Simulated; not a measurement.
With DFT-PBEsol with PAW potentials, Y in the hcp (Mg type) structure (P6_3/mmc) relaxes to a = 3.600 Å, c = 5.579 Å. Y has 12 nearest neighbours from 3.48 Å (anticuboctahedral).

Electronic character: metallic (no gap).

Measured, for comparison: V (Å³/atom) 32.95 [static lattice; 0 K; as given in K. Lejaeghere, V. Van Speybroeck, G. Van Oost et al., Critical reviews in solid state and materials sciences (2013), arXiv:1204.2733] against 31.30. The calculation is for a static lattice.

Symmetry was held in the PBEsol relaxation. No spin polarisation was allowed. Axis ratios of metals converge slowly with the k-mesh, so a and c are less sure than the volume. Scalar-relativistic: spin–orbit coupling is off unless named, which matters more the heavier the elements.

Potentials: the earlier of the program's two PAW sets. The files were generated under PBE; for other functionals the program regenerates the frozen cores, and for LDA and PBEsol the local potential too.
